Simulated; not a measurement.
With plane-wave PAW PBE, Ba in the bcc (W type) structure (Im-3m) relaxes to a = 5.020 Å.

Electronic character: metallic (no gap).

An equation-of-state fit gives a bulk modulus of 85 kbar. The relaxed-ion elastic constants in GPa are C11 = 11.6, C12 = 7.2, C44 = 10.2. The elastic constants imply a Debye temperature near 103 K.

Measured, for comparison: a (Å) 4.995 [static lattice; 0 K; as given in Gábor I. Csonka, John P. Perdew, Adrienn Ruzsinszky et al., Physical Review B (2009), arXiv:0903.4037] against 5.020; B₀ (GPa) 9.3 [static lattice; 0 K; as given in H. Levämäki, M. P. J. Punkkinen, K. Kokko et al., Physical Review B (2014), arXiv:1402.3671] against 8.5. The calculation is for a static lattice.

Symmetry was held in the PBE relaxation. As this level gives no gap, shear constants depend on the k-mesh and smearing (Fermi–Dirac, 0.1 eV here). Spin–orbit coupling is left out wherever it is not named.

Potentials: the later of the program's two PAW sets.
